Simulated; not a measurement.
# BPN (doublet): one geometry, many settings at distance B1–N2 = 2.193 Å

Aim: run BPN (doublet) at one geometry under a spread of methods and options, and see what each costs and gives.

Program: an electronic-structure code, Gaussian basis. Level of theory: the settings change from run to run. These are calculated values, not measurements.

24 further runs of the same task are left out: 7 for a known fault of the program, 1 for a mislabelled method, 11 that didn't finish, 5 set aside as unsound or not needed.

### Step 1. The system

The geometry derives from a PBE0/def2-TZVP stationary point (not a proven minimum). One bond is set to the value named and the two fragments are kept rigid.

3 atoms, charge 0, spin multiplicity 2.

Atoms are counted from 1 here; the program's logs count them from 0.

Bond lengths: N2–P3 1.543 Å.

### Step 2. CCSDT(Q)/B on UHF/6-31G

Contents of in.yaml:

```yaml
crystal:
  periodic: [false, false, false]
  atoms:
    - {symbol: B, position_ang: [0.000000, -0.181224, 1.955567]}
    - {symbol: N, position_ang: [0.000000, 0.165263, -0.209888]}
    - {symbol: P, position_ang: [0.000000, 0.015961, -1.745680]}
basis:
  gaussian: {orbitals: 6-31G}
magnetization: {spin_polarized: true, initial_magnetization: 1}
correlation: {method: ccsdt_q_b, electrons: valence}
```

Run with:

```bash
$ dft run in.yaml --threads 1 --pin off --events-out ev --progress --plain --max-ram 2393MiB
```

Log:

```text
Functional definition: HF
  name "HF"
  cite "Fock, Z. Phys. 61, 126 (1930) doi:10.1007/BF01340294"
  parent pbe
  exchange = exact_x
  correlation = 0
673 factors; integrals over basis functions are off by at most 9.5e-8 eV
mean field evaluation 1: about -11413.4877 eV, gradient 2.3e1 eV
mean field evaluation 2: about -11413.6095 eV, gradient 2.3e1 eV
mean field evaluation 4: about -11416.5488 eV, gradient 2.0e0 eV
mean field evaluation 8: about -11416.6201 eV, gradient 2.7e-1 eV
mean field evaluation 16: about -11416.6410 eV, gradient 1.5e-1 eV
mean field evaluation 32: about -11415.4000 eV, gradient 8.8e0 eV
mean field evaluation 64: about -11413.4916 eV, gradient 2.3e1 eV
mean field evaluation 96: about -11416.6308 eV, gradient 3.5e-1 eV
mean field evaluation 128: about -11416.6467 eV, gradient 3.2e-1 eV
mean field evaluation 160: about -11416.7844 eV, gradient 1.2e0 eV
mean field evaluation 192: about -11417.5790 eV, gradient 5.8e-2 eV
mean field evaluation 224: about -11417.5833 eV, gradient 9.8e-3 eV
mean field evaluation 256: about -11416.6825 eV, gradient 4.1e0 eV
mean field evaluation 288: about -11417.5791 eV, gradient 1.9e-6 eV
mean field evaluation 320: about -11417.1575 eV, gradient 2.7e0 eV
mean field evaluation 352: about -11410.7385 eV, gradient 1.4e1 eV
mean field evaluation 384: about -11416.5247 eV, gradient 1.8e0 eV
mean field evaluation 416: about -11416.8066 eV, gradient 4.8e-1 eV
mean field evaluation 448: about -11416.8332 eV, gradient 5.9e-1 eV
mean field evaluation 480: about -11416.9107 eV, gradient 1.4e0 eV
mean field evaluation 512: about -11417.3593 eV, gradient 1.5e0 eV
mean field evaluation 544: about -11415.2969 eV, gradient 1.1e1 eV
mean field evaluation 576: about -11416.7943 eV, gradient 5.3e-1 eV
mean field evaluation 608: about -11416.9725 eV, gradient 7.1e-1 eV
mean field evaluation 640: about -11416.7003 eV, gradient 2.4e0 eV
mean field evaluation 672: about -11414.5892 eV, gradient 9.5e-2 eV
mean field evaluation 704: about -11414.5890 eV, gradient 9.1e-2 eV
mean field evaluation 736: about -11414.5798 eV, gradient 1.7e-1 eV
mean field evaluation 768: about -11414.4838 eV, gradient 9.6e-2 eV
mean field evaluation 800: about -11410.5391 eV, gradient 8.4e0 eV
mean field evaluation 832: about -11413.5694 eV, gradient 1.0e-3 eV
mean field evaluation 864: about -11414.7839 eV, gradient 2.9e0 eV
mean field evaluation 896: about -11414.6800 eV, gradient 9.6e-1 eV
mean field evaluation 928: about -11414.5685 eV, gradient 3.2e-1 eV
mean field evaluation 960: about -11414.5801 eV, gradient 1.6e-1 eV
mean field evaluation 992: about -11414.5863 eV, gradient 8.0e-2 eV
mean field evaluation 1024: about -11414.5872 eV, gradient 9.9e-2 eV
mean field evaluation 1056: about -11412.4897 eV, gradient 1.3e1 eV
mean field evaluation 1088: about -11416.7980 eV, gradient 1.9e-1 eV
mean field evaluation 1120: about -11416.7924 eV, gradient 1.3e-1 eV
mean field evaluation 1152: about -11416.7832 eV, gradient 8.5e-2 eV
mean field evaluation 1184: about -11409.8641 eV, gradient 1.7e1 eV
mean field -11417.58400622 eV, -419.5884731120 hartree, gradient 2.4e-6 eV, S^2 1.712841; 19 other end points of the search recorded, 0 dependent functions left out
determinant -11417.58400622 eV, -419.5884731120 hartree, with singles and doubles -11423.88101979 eV, -419.8198840926 hartree
determinant -11417.57906016 eV, -419.5882913479 hartree, with singles and doubles -11423.87715085 eV, -419.8197419116 hartree
determinant -11417.39955989 eV, -419.5816948347 hartree, with singles and doubles -11423.79157220 eV, -419.8165969542 hartree
determinant -11417.39729860 eV, -419.5816117339 hartree, with singles and doubles -11423.78379968 eV, -419.8163113194 hartree
determinant -11416.05207052 eV, -419.5321755135 hartree, with singles and doubles -11422.62197096 eV, -419.7736149016 hartree
determinant -11414.48480697 eV, -419.4745796406 hartree, with singles and doubles -11420.30500941 eV, -419.6884681350 hartree
determinant -11417.58400622 eV, -419.5884731120 hartree, with singles and doubles -11423.89162665 eV, -419.8202738877 hartree
determinant -11417.57906016 eV, -419.5882913479 hartree, with singles and doubles -11423.88798025 eV, -419.8201398847 hartree
determinant -11417.39955989 eV, -419.5816948347 hartree, with singles and doubles -11423.81660398 eV, -419.8175168551 hartree
determinant -11417.39729860 eV, -419.5816117339 hartree, with singles and doubles -11423.81511041 eV, -419.8174619677 hartree
7 core orbitals not correlated: weight in the atoms' cores, before any rotation towards them, 1.000 or more for the frozen orbitals, at most 0.000 for the correlated occupied ones
reference -11417.58400622 eV, -419.5884731120 hartree; 7, 6 occupied and 17, 18 virtual orbitals, 673 factors
second order -4.27558598 eV of doubles, -0.00000000 eV of singles
cycle   1  -4.62750771 eV  change   -3.5e-1 eV  update   1.6e-1
cycle   2  -5.38298609 eV  change   -7.6e-1 eV  update   9.0e-2
cycle   3  -6.13706981 eV  change   -7.5e-1 eV  update   8.1e-2
cycle   4  -6.36942234 eV  change   -2.3e-1 eV  update   4.6e-2
cycle   5  -6.54176595 eV  change   -1.7e-1 eV  update   2.3e-2
cycle   6  -6.59803656 eV  change   -5.6e-2 eV  update   1.1e-2
cycle   7  -6.58717862 eV  change    1.1e-2 eV  update   5.9e-3
cycle   8  -6.60197345 eV  change   -1.5e-2 eV  update   4.4e-3
cycle   9  -6.60653732 eV  change   -4.6e-3 eV  update   3.2e-3
cycle  10  -6.60036951 eV  change    6.2e-3 eV  update   2.4e-3
cycle  11  -6.60225960 eV  change   -1.9e-3 eV  update   1.6e-3
cycle  12  -6.60260959 eV  change   -3.5e-4 eV  update   9.6e-4
cycle  13  -6.60255230 eV  change    5.7e-5 eV  update   6.4e-4
cycle  14  -6.60304893 eV  change   -5.0e-4 eV  update   3.6e-4
cycle  15  -6.60269536 eV  change    3.5e-4 eV  update   2.2e-4
cycle  16  -6.60286862 eV  change   -1.7e-4 eV  update   1.5e-4
cycle  17  -6.60295277 eV  change   -8.4e-5 eV  update   9.0e-5
cycle  18  -6.60304109 eV  change   -8.8e-5 eV  update   6.2e-5
cycle  19  -6.60311207 eV  change   -7.1e-5 eV  update   4.4e-5
cycle  20  -6.60309589 eV  change    1.6e-5 eV  update   2.7e-5
cycle  21  -6.60302909 eV  change    6.7e-5 eV  update   1.8e-5
cycle  22  -6.60296572 eV  change    6.3e-5 eV  update   1.2e-5
cycle  23  -6.60295137 eV  change    1.4e-5 eV  update   5.1e-6
cycle  24  -6.60294654 eV  change    4.8e-6 eV  update   3.0e-6
cycle  25  -6.60294538 eV  change    1.2e-6 eV  update   1.9e-6
cycle  26  -6.60294500 eV  change    3.8e-7 eV  update   1.0e-6
perturbative correction -0.07442109 eV, -0.0027349245 hartree
Total energy: -11424.26137230 eV, -419.8338617897 hartree
```

Wall time 40 s (1 thread of Arm Neoverse N1, shared host).

From the report: ⟨S²⟩ of the determinant 1.713 (pure doublet: 0.75); correlation -6.6774 eV; T1 0.118; largest double amplitude 0.16. The determinant is far from a pure spin state, so its energy mixes those of several spin states (harmless only where they are near-degenerate, as at dissociation).

### Step 3. BCCD(T)/cc-pVDZ

Contents of in.yaml:

```yaml
crystal:
  periodic: [false, false, false]
  atoms:
    - {symbol: B, position_ang: [0.000000, -0.181224, 1.955567]}
    - {symbol: N, position_ang: [0.000000, 0.165263, -0.209888]}
    - {symbol: P, position_ang: [0.000000, 0.015961, -1.745680]}
basis:
  gaussian: {orbitals: cc-pVDZ}
magnetization: {spin_polarized: false, initial_magnetization: 1}
hamiltonian: {xc: {name: r2SCAN}}
correlation: {method: bccd_t, electrons: outside_noble_gas, diis_vectors: 2}
```

The command is unchanged.

Log:

```text
Functional definition: r2SCAN
  name "r2SCAN"
  cite "Furness, Kaplan, Ning, Perdew & Sun, J. Phys. Chem. Lett. 11, 8208 (2020) doi:10.1021/acs.jpclett.0c02405"
  cite "Furness, Kaplan, Ning, Perdew & Sun, J. Phys. Chem. Lett. 11, 9248 (2020) doi:10.1021/acs.jpclett.0c03077"
  parent r2scan
  parameter k0 = 0.174
  parameter k1 = 0.065
  parameter a1 = 4.9479
  exchange = r2scan_x(k0 = k0, k1 = k1, a1 = a1)
  correlation = r2scan_c
463 factors; integrals over basis functions are off by at most 7.3e-4 eV
mean field evaluation 1: about -11436.8642 eV, gradient 6.3e1 eV
mean field evaluation 2: about -11436.8662 eV, gradient 6.3e1 eV
mean field evaluation 4: about -11440.7019 eV, gradient 3.2e1 eV
mean field evaluation 8: about -11446.7287 eV, gradient 6.7e0 eV
mean field evaluation 16: about -11447.0201 eV, gradient 1.2e-1 eV
mean field evaluation 32: about -11447.0205 eV, gradient 1.5e-2 eV
mean field evaluation 64: about -11446.3568 eV, gradient 8.6e0 eV
mean field evaluation 96: about -11447.0200 eV, gradient 7.4e-1 eV
mean field evaluation 128: about -11446.4295 eV, gradient 4.1e0 eV
mean field evaluation 160: about -11446.4387 eV, gradient 3.8e0 eV
mean field evaluation 192: about -11378.4532 eV, gradient 8.4e1 eV
mean field -11447.02060161 eV, -420.6702480400 hartree, gradient 2.3e-10 eV, S^2 0.750000; 10 other end points of the search recorded, 0 dependent functions left out
mean field evaluation 224: about -11419.0967 eV, gradient 8.6e-1 eV
unrestricted determinant -11420.27660122 eV, -419.6874241533 hartree, S^2 1.6650
7 core orbitals not correlated: weight in the atoms' cores, before any rotation towards them, 1.000 or more for the frozen orbitals, at most 0.000 for the correlated occupied ones
reference -11418.71045038 eV, -419.6298691714 hartree; 7, 6 occupied and 32, 33 virtual orbitals, 463 factors
second order -10.44437221 eV of doubles, -0.42788781 eV of singles
cycle   1  -9.98159966 eV  change   -2.7e-1 eV  update   1.2e-1
cycle   2  -10.49838240 eV  change   -5.2e-1 eV  update   5.4e-2
cycle   3  -10.67611933 eV  change   -1.8e-1 eV  update   3.6e-2
cycle   4  -10.80613055 eV  change   -1.3e-1 eV  update   2.5e-2
cycle   5  -10.84644849 eV  change   -4.0e-2 eV  update   1.8e-2
cycle   6  -10.85640682 eV  change   -1.0e-2 eV  update   1.4e-2
cycle   7  -10.86118465 eV  change   -4.8e-3 eV  update   1.0e-2
cycle   8  -10.84626085 eV  change    1.5e-2 eV  update   7.0e-3
cycle   9  -10.83350254 eV  change    1.3e-2 eV  update   4.6e-3
cycle  10  -10.82385658 eV  change    9.6e-3 eV  update   3.0e-3
cycle  11  -10.81956021 eV  change    4.3e-3 eV  update   2.1e-3
cycle  12  -10.81688029 eV  change    2.7e-3 eV  update   1.6e-3
cycle  13  -10.81551478 eV  change    1.4e-3 eV  update   1.3e-3
cycle  14  -10.81494872 eV  change    5.7e-4 eV  update   9.9e-4
cycle  15  -10.81517176 eV  change   -2.2e-4 eV  update   8.0e-4
cycle  16  -10.81569578 eV  change   -5.2e-4 eV  update   6.1e-4
cycle  17  -10.81621170 eV  change   -5.2e-4 eV  update   4.6e-4
cycle  18  -10.81659220 eV  change   -3.8e-4 eV  update   3.6e-4
cycle  19  -10.81698613 eV  change   -3.9e-4 eV  update   3.0e-4
cycle  20  -10.81715053 eV  change   -1.6e-4 eV  update   2.5e-4
cycle  21  -10.81728065 eV  change   -1.3e-4 eV  update   2.1e-4
cycle  22  -10.81731848 eV  change   -3.8e-5 eV  update   1.6e-4
cycle  23  -10.81732340 eV  change   -4.9e-6 eV  update   1.3e-4
cycle  24  -10.81728924 eV  change    3.4e-5 eV  update   1.1e-4
cycle  25  -10.81726657 eV  change    2.3e-5 eV  update   8.8e-5
cycle  26  -10.81724076 eV  change    2.6e-5 eV  update   7.0e-5
cycle  27  -10.81723085 eV  change    9.9e-6 eV  update   5.9e-5
cycle  28  -10.81721952 eV  change    1.1e-5 eV  update   4.9e-5
cycle  29  -10.81721756 eV  change    2.0e-6 eV  update   4.2e-5
cycle  30  -10.81720904 eV  change    8.5e-6 eV  update   3.7e-5
cycle  31  -10.81720589 eV  change    3.1e-6 eV  update   3.1e-5
cycle  32  -10.81719821 eV  change    7.7e-6 eV  update   2.6e-5
cycle  33  -10.81719205 eV  change    6.2e-6 eV  update   2.3e-5
cycle  34  -10.81718224 eV  change    9.8e-6 eV  update   1.8e-5
cycle  35  -10.81717959 eV  change    2.6e-6 eV  update   1.5e-5
cycle  36  -10.81717513 eV  change    4.5e-6 eV  update   1.2e-5
cycle  37  -10.81717413 eV  change    1.0e-6 eV  update   1.0e-5
cycle  38  -10.81717427 eV  change   -1.4e-7 eV  update   8.3e-6
perturbative correction -0.61731463 eV, -0.0226858944 hartree
WARN: these amplitudes may be one of several solutions (largest doubles amplitude 0.12, level shift 2.88 eV)
Total energy: -11430.14493928 eV, -420.0500788879 hartree
```

Run time: 1.8 min. Hardware: 1 thread of Arm Neoverse N1, shared host.

From the report: correlation -11.4345 eV; largest double amplitude 0.12. The report flags that the cluster equations may have other roots.

### Step 4. CCSDT(Q)/6-31G

Contents of in.yaml:

```yaml
crystal:
  periodic: [false, false, false]
  atoms:
    - {symbol: B, position_ang: [0.000000, -0.181224, 1.955567]}
    - {symbol: N, position_ang: [0.000000, 0.165263, -0.209888]}
    - {symbol: P, position_ang: [0.000000, 0.015961, -1.745680]}
basis:
  gaussian: {orbitals: 6-31G}
magnetization: {spin_polarized: false, initial_magnetization: 1}
hamiltonian: {xc: {name: B3LYP}}
correlation: {method: ccsdt_q, electrons: valence, diis_vectors: 4}
accuracy: high
output: {forces: true}
```

Same command.

Log:

```text
Functional definition: B3LYP
  name "B3LYP"
  cite "Stephens, Devlin, Chabalowski & Frisch, J. Phys. Chem. 98, 11623 (1994) doi:10.1021/j100096a001"
  cite "Becke, Phys. Rev. A 38, 3098 (1988) doi:10.1103/PhysRevA.38.3098"
  cite "Lee, Yang & Parr, Phys. Rev. B 37, 785 (1988) doi:10.1103/PhysRevB.37.785"
  cite "Vosko, Wilk & Nusair, Can. J. Phys. 58, 1200 (1980) doi:10.1139/p80-159"
  parameter a0 = 0.2
  parameter ax = 0.72
  parameter ac = 0.81
  exchange = (1 - a0 - ax)*slater_x + ax*b88_x + a0*exact_x
  correlation = (1 - ac)*vwn_rpa_c + ac*lyp_c
691 factors; integrals over basis functions are off by at most 4.0e-9 eV
mean field evaluation 1: about -11436.9828 eV, gradient 6.3e1 eV
mean field evaluation 2: about -11437.0161 eV, gradient 6.3e1 eV
mean field evaluation 4: about -11442.2931 eV, gradient 3.4e1 eV
mean field evaluation 8: about -11447.4103 eV, gradient 1.7e0 eV
mean field evaluation 16: about -11447.4288 eV, gradient 9.0e-3 eV
mean field evaluation 32: about -11447.4288 eV, gradient 4.4e-7 eV
mean field evaluation 64: about -11447.4292 eV, gradient 5.6e-2 eV
mean field evaluation 96: about -11447.4329 eV, gradient 1.2e-2 eV
mean field evaluation 128: about -11420.6447 eV, gradient 2.5e1 eV
mean field -11447.43302947 eV, -420.6854044843 hartree, gradient 1.4e-8 eV, S^2 0.750000; 7 other end points of the search recorded, 0 dependent functions left out
mean field evaluation 160: about -11416.6409 eV, gradient 1.6e-1 eV
unrestricted determinant -11417.58400623 eV, -419.5884731127 hartree, S^2 1.7128
7 core orbitals not correlated: weight in the atoms' cores, before any rotation towards them, 1.000 or more for the frozen orbitals, at most 0.000 for the correlated occupied ones
reference -11416.17055830 eV, -419.5365298593 hartree; 7, 6 occupied and 17, 18 virtual orbitals, 691 factors
second order -7.56813592 eV of doubles, -0.35243386 eV of singles
cycle   1  -6.81899812 eV  change    6.6e-2 eV  update   1.2e-1
cycle   2  -7.54395861 eV  change   -7.2e-1 eV  update   6.2e-2
cycle   3  -7.65335367 eV  change   -1.1e-1 eV  update   3.6e-2
cycle   4  -7.93702832 eV  change   -2.8e-1 eV  update   2.1e-2
cycle   5  -7.95343389 eV  change   -1.6e-2 eV  update   8.4e-3
cycle   6  -7.94315071 eV  change    1.0e-2 eV  update   5.5e-3
cycle   7  -7.94569856 eV  change   -2.5e-3 eV  update   3.7e-3
cycle   8  -7.94202836 eV  change    3.7e-3 eV  update   3.0e-3
cycle   9  -7.94191381 eV  change    1.1e-4 eV  update   1.9e-3
cycle  10  -7.94079429 eV  change    1.1e-3 eV  update   1.5e-3
cycle  11  -7.94119179 eV  change   -4.0e-4 eV  update   9.8e-4
cycle  12  -7.94212791 eV  change   -9.4e-4 eV  update   6.1e-4
cycle  13  -7.94297695 eV  change   -8.5e-4 eV  update   4.2e-4
cycle  14  -7.94363627 eV  change   -6.6e-4 eV  update   3.0e-4
cycle  15  -7.94410476 eV  change   -4.7e-4 eV  update   2.0e-4
cycle  16  -7.94412231 eV  change   -1.8e-5 eV  update   1.3e-4
cycle  17  -7.94402816 eV  change    9.4e-5 eV  update   9.8e-5
cycle  18  -7.94399428 eV  change    3.4e-5 eV  update   7.1e-5
cycle  19  -7.94391521 eV  change    7.9e-5 eV  update   5.6e-5
cycle  20  -7.94386187 eV  change    5.3e-5 eV  update   4.5e-5
cycle  21  -7.94386125 eV  change    6.2e-7 eV  update   3.3e-5
cycle  22  -7.94389023 eV  change   -2.9e-5 eV  update   2.6e-5
cycle  23  -7.94393086 eV  change   -4.1e-5 eV  update   1.9e-5
cycle  24  -7.94394143 eV  change   -1.1e-5 eV  update   1.2e-5
cycle  25  -7.94395141 eV  change   -1.0e-5 eV  update   8.3e-6
cycle  26  -7.94395146 eV  change   -5.6e-8 eV  update   5.8e-6
cycle  27  -7.94394826 eV  change    3.2e-6 eV  update   4.1e-6
cycle  28  -7.94394400 eV  change    4.3e-6 eV  update   3.1e-6
cycle  29  -7.94394227 eV  change    1.7e-6 eV  update   2.3e-6
cycle  30  -7.94394270 eV  change   -4.3e-7 eV  update   1.8e-6
cycle  31  -7.94394232 eV  change    3.8e-7 eV  update   1.3e-6
cycle  32  -7.94394289 eV  change   -5.6e-7 eV  update   9.4e-7
cycle  33  -7.94394392 eV  change   -1.0e-6 eV  update   7.3e-7
cycle  34  -7.94394407 eV  change   -1.5e-7 eV  update   5.0e-7
cycle  35  -7.94394427 eV  change   -1.9e-7 eV  update   3.8e-7
cycle  36  -7.94394422 eV  change    4.1e-8 eV  update   2.7e-7
cycle  37  -7.94394417 eV  change    5.0e-8 eV  update   1.7e-7
cycle  38  -7.94394406 eV  change    1.2e-7 eV  update   1.2e-7
cycle  39  -7.94394413 eV  change   -7.4e-8 eV  update   8.5e-8
cycle  40  -7.94394411 eV  change    2.5e-8 eV  update   6.3e-8
cycle  41  -7.94394410 eV  change    9.1e-9 eV  update   4.9e-8
cycle  42  -7.94394408 eV  change    1.8e-8 eV  update   3.4e-8
cycle  43  -7.94394408 eV  change   -4.1e-9 eV  update   2.1e-8
cycle  44  -7.94394409 eV  change   -3.8e-9 eV  update   1.0e-8
cycle  45  -7.94394409 eV  change   -2.3e-9 eV  update   6.3e-9
cycle  46  -7.94394409 eV  change   -2.7e-9 eV  update   3.5e-9
cycle  47  -7.94394409 eV  change   3.9e-10 eV  update   2.1e-9
cycle  48  -7.94394409 eV  change  -8.7e-10 eV  update   1.3e-9
cycle  49  -7.94394409 eV  change  -8.5e-11 eV  update  8.8e-10
perturbative correction -0.10733982 eV, -0.0039446656 hartree
WARN: these amplitudes may be one of several solutions (largest doubles amplitude 0.12, level shift 3.12 eV)
the calculation of the forces begins
Total energy: -11424.22184221 eV, -419.8324090857 hartree
Atom 0 at     0.000000    -0.181224     1.955567 Å, force    -0.000000     0.205116    -1.156463 eV/Å
Atom 1 at     0.000000     0.165263    -0.209888 Å, force     0.000000     0.057229     4.146218 eV/Å
Atom 2 at     0.000000     0.015961    -1.745680 Å, force     0.000000    -0.262345    -2.989755 eV/Å
Dipole moment:    -0.000000    -0.043151    -0.484590 e Å
```

It took 3.7 min on 1 thread of Arm Neoverse N1, shared host; peak memory 1.3 GiB.

From the report: correlation -8.0513 eV; T1 0.035; largest double amplitude 0.12. The orbitals are Kohn-Sham ones, so correlation energy and T1 don't compare with those on Hartree-Fock orbitals. The report flags that the cluster equations may have other roots.

[end of part 1 of 2]
